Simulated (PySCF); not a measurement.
`FC(F)Cl`: ΔSCF against reference XPS values

The experiment to reproduce (core binding energies): C 1s of C2 297.70 eV [1]; C 1s of C2 297.70 eV [2]. Sources and the comparison follow the method.

Compound: CHClF2.
Cartesian coordinates in Å at the GFN2-xTB level; atoms count from 1:
```
atom  x, y, z in Å
F1    -0.4995    1.1270   -0.5453
C2    -0.0919    0.0078    0.0561
F3    -0.6764   -1.0175   -0.5664
Cl4    1.6756   -0.1375   -0.0735
H5    -0.3992    0.0230    1.1119
```

Method used: PySCF, delta-SCF UKS SCAN, pcX-2 on the ionised atom, pcseg-1 elsewhere, spin-free X2C. Vertical ΔSCF values, vacuum level as zero.

```csv
atom,environment,level,this calculation (eV),reference (eV),difference (eV),source
C2,CHF2 carbon,C 1s,297.82,297.70,+0.12,[1]
C2,CHF2 carbon,C 1s,297.82,297.70,+0.12,[2]
```

[1] measured, gas; Wang, Chong, Molecules 2025, 30, 2887 (The role of exchange energy in modeling core-electron binding energies of strongly polar bonds) Note: vertical.
[2] measured, gas; Thomas, Saethre, Boerve, Bozek, Huttula, Kukk, J. Phys. Chem. A 2004, 108, 4983 (carbon 1s photoelectron spectroscopy of halomethanes) Note: vertical.

How far is it from the measured entries?

The one measured value differs by +0.12 eV, too little evidence for a typical error. The calculation is vertical and has no vibrational structure, and measured positions depend on the energy calibration.

What does the calculation give for the levels without a reference value here?

F1/F3 F 1s 694.33 eV; Cl4 Cl 1s 2829.70 eV; Cl4 Cl 2p3/2 207.11 eV.

Atoms equivalent by their bonding share one computed value, that of the first of them. Spin–orbit and ligand-field terms were added within each 2p shell after the spin-free SCF. 2p1/2 minus 2p3/2 (ligand field included): Cl 1.65 eV. Geometry: GFN2-xTB; no solvent, vibrations or thermal averaging.

The PySCF run behind this (5 atoms in its input) needed 5.4 s (wall time) on one thread (processor not recorded).
